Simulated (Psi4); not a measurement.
# C3H8 (propane) at wB97X-V/def2-SVP

Aim: the vertical ionisation energy of C3H8 (propane) at wB97X-V/def2-SVP, from 2 runs. 

Program for the calculation: Psi4 1.11.

1 further run of the same task is left out (set aside as unsound or not needed).

**Measured values to compare with.**

NIST CCCBDB quotes, for the gas: dipole moment 0.08 D.

How close the calculation comes is told below.

### 1 Starting point

The species is C3H8 (11 atoms), meant as a singlet with charge 0. As SMILES, `CCC`. The coordinates come from a PBE0-D4/def2-TZVP relaxation.

Bond lengths: C1–C2 1.519 Å, C2–C3 1.519 Å, C1–H4 1.094 Å, C1–H5 1.094 Å, C1–H6 1.093 Å, C2–H7 1.095 Å, C2–H8 1.095 Å, C3–H9 1.093 Å, C3–H10 1.094 Å, C3–H11 1.094 Å. Some angles: C1–C2–C3 112.7°, C1–C2–H7 109.5°, C1–C2–H8 109.5°, C3–C2–H7 109.5°, C3–C2–H8 109.5°, C2–C1–H4 111.1°, C2–C1–H5 111.1°, C2–C1–H6 111.7°, C2–C3–H9 111.7°, C2–C3–H10 111.0°.

### 2 The energy at wB97X-V/def2-SVP

The input, job.dat:

```
memory 1600 mb

molecule mol {
  0 1
  C
  C 1 1.519314
  C 2 1.519344 1 112.6986
  H 1 1.093802 2 111.05526 3 59.74967
  H 1 1.093878 4 107.40934 2 121.6069
  H 1 1.092538 4 107.72339 5 115.78992
  H 2 1.095282 1 109.48846 6 -57.86568
  H 2 1.095259 7 105.98003 3 117.98955
  H 3 1.092581 2 111.69513 8 -57.87864
  H 3 1.093865 9 107.72405 2 122.20698
  H 3 1.093899 9 107.7232 10 115.58275
  units angstrom
  symmetry c1
  no_reorient
  no_com
}

set puream true
set e_convergence 1e-09
set d_convergence 1e-08
set scf_type pk
set dft_radial_points 99
set dft_spherical_points 590

energy('wb97x-v/def2-SVP')
```

Command:

```sh
$ psi4 job.dat job.out -n 1
```

job.out, cut to the lines that bear on the results:

```text
[...]
  Running in c1 symmetry.
[...]
  Nuclear repulsion =   82.789004575568370
[...]
  Multiplicity = 1
[...]
  Nalpha       = 13
  Nbeta        = 13
[...]
    Number of basis functions: 82
[...]
   @RKS iter   1:  -118.84733695137851   -3.86722e-01   6.66890e-03 DIIS/ADIIS
[...]
   @RKS iter  10:  -119.01710019832461   -4.49063e-12   2.78345e-09 DIIS
[...]
    Orbital Energies [Eh]
    ---------------------
    Doubly Occupied:
       1A    -10.273104     2A    -10.267528     3A    -10.267507
       4A     -0.907918     5A     -0.800601     6A     -0.699042
       7A     -0.569587     8A     -0.547789     9A     -0.505116
      10A     -0.484157    11A     -0.439609    12A     -0.437515
      13A     -0.425661
[...]
  @RKS Final Energy:  -119.01710019832461
   => Energetics <=
    Nuclear Repulsion Energy =             82.7890045755683701
    One-Electron Energy =                -321.9384264117896919
    Two-Electron Energy =                 132.9168458731978717
    DFT Exchange-Correlation Energy =     -12.8866598352584649
    Empirical Dispersion Energy =           0.0000000000000000
    VV10 Nonlocal Energy =                  0.1021355999573046
    Total Energy =                       -119.0171001983246271
[...]
 Multipole Moments:
 ------------------------------------------------------------------------------------
     Multipole            Electronic (a.u.)      Nuclear  (a.u.)        Total (a.u.)
 ------------------------------------------------------------------------------------
 L = 1.  Multiply by 2.5417464519 to convert [e a0] to [Debye]
 Dipole X            :         -0.0001337            0.0001276           -0.0000061
 Dipole Y            :          0.3901911           -0.3728726            0.0173186
 Dipole Z            :          0.2596324           -0.2481490            0.0114834
 Magnitude           :                                                    0.0207798
[...]
```

It took 2.3 min on 1 thread of Intel Xeon 6975P-C (Granite Rapids), shared host; peak memory 1.1 GiB.

### 3 The doublet cation, same level

The input, job.py:

```python
import psi4

psi4.set_memory(1600000000)
psi4.set_num_threads(1)
psi4.core.set_output_file('psi4.out', False)

m = psi4.geometry("""
1 2
C     -1.57319700     1.36872863    -1.24438465
C     -0.23432604     0.34978831     1.08205718
C      1.74667386    -1.62781008     0.44314078
H     -2.53298890    -0.14626480    -2.27201772
H     -0.23111351     2.24688436    -2.54848465
H     -2.98897981     2.78772398    -0.74984333
H      0.65573497     1.91259181     2.10647771
H     -1.62705419    -0.46241598     2.37992108
H      2.68908028    -2.33910300     2.13690230
H      3.19873941    -0.84810908    -0.80445641
H      0.89761991    -3.24220311    -0.52950126
units au
symmetry c1
""")

options = {'reference': 'uks', 'puream': True, 'e_convergence': 1e-09, 'd_convergence': 1e-08, 'scf_type': 'pk', 'dft_radial_points': 99, 'dft_spherical_points': 590, 'maxiter': 100}
psi4.set_options(options)

e, wfn = psi4.energy('wb97x-v/def2-SVP', molecule=m, return_wfn=True)
print(f'wb97x-v/def2-SVP energy: {e:.10f} Eh')
```

Command:

```sh
$ python job.py
```

psi4.out, cut to the lines that bear on the results:

```text
[...]
  Running in c1 symmetry.
[...]
  Nuclear repulsion =   82.789000606146487
[...]
  Multiplicity = 2
[...]
  Nalpha       = 13
  Nbeta        = 12
[...]
    Number of basis functions: 82
[...]
   @UKS iter   1:  -118.49117111173619   -3.05561e-02   4.88777e-03 ADIIS/DIIS
[...]
   @UKS iter  22:  -118.58391949716513    9.11299e-10   9.60070e-09 DIIS
[...]
   @S^2 Observed:                7.536304115E-01
[...]
    Orbital Energies [Eh]
    ---------------------
    Alpha Occupied:
       1A    -10.568116     2A    -10.515975     3A    -10.515937
       4A     -1.182749     5A     -1.051793     6A     -0.977601
       7A     -0.857303     8A     -0.794812     9A     -0.760439
      10A     -0.740788    11A     -0.709607    12A     -0.700041
      13A     -0.683240
    Alpha Virtual:
      14A     -0.060796    15A     -0.020221    16A     -0.008603
      17A      0.003283    18A      0.030593    19A      0.033277
      20A      0.055879    21A      0.059680    22A      0.070999
      23A      0.113021    24A      0.261490    25A      0.271044
[...]
  @UKS Final Energy:  -118.58391949716513
   => Energetics <=
    Nuclear Repulsion Energy =             82.7890006061464874
    One-Electron Energy =                -315.2095109029613695
    Two-Electron Energy =                 126.4377663298212582
    DFT Exchange-Correlation Energy =     -12.7002846347025784
    Empirical Dispersion Energy =           0.0000000000000000
    VV10 Nonlocal Energy =                  0.0991091045310780
    Total Energy =                       -118.5839194971651267
[...]
 Multipole Moments:
 ------------------------------------------------------------------------------------
     Multipole            Electronic (a.u.)      Nuclear  (a.u.)        Total (a.u.)
 ------------------------------------------------------------------------------------
 L = 1.  Multiply by 2.5417464519 to convert [e a0] to [Debye]
 Dipole X            :         -0.1297591            0.0905075           -0.0392516
 Dipole Y            :          0.1935827           -0.1348804            0.0587023
 Dipole Z            :          0.5995493           -0.4174067            0.1821425
 Magnitude           :                                                    0.1953524
[...]
```

On the terminal:

```text
wb97x-v/def2-SVP energy: -118.5839194972 Eh
```

It took 4.9 min on 1 thread of Intel Xeon 6975P-C (Granite Rapids), shared host; peak memory 1.1 GiB.

### 4 Results

At wB97X-V/def2-SVP:

```
                                          quantity          value
                        singlet C3H8: total energy  -119.01710 Eh
                       singlet C3H8: dipole moment         0.05 D
                         singlet C3H8: HOMO energy      -11.58 eV
                         singlet C3H8: LUMO energy        3.94 eV
                       singlet C3H8: HOMO–LUMO gap       15.52 eV
                      doublet cation: total energy  -118.58392 Eh
doublet cation: HOMO energy (highest over α and β)      -18.53 eV
 doublet cation: LUMO energy (lowest over α and β)      -12.00 eV
                              doublet cation: ⟨S²⟩          0.754
vertical ionisation energy (to the doublet cation)      11.787 eV
```

What this shows: The vertical ionisation energy comes to 11.79 eV (1137 kJ/mol). −ε(HOMO) before ionisation, 11.58 eV, is 0.20 eV below this ionisation energy. At wB97X-V/def2-SVP: Experiment gives 0.08 D for the dipole moment (NIST CCCBDB), so the computed value is 0.03 D (34 %) too low.
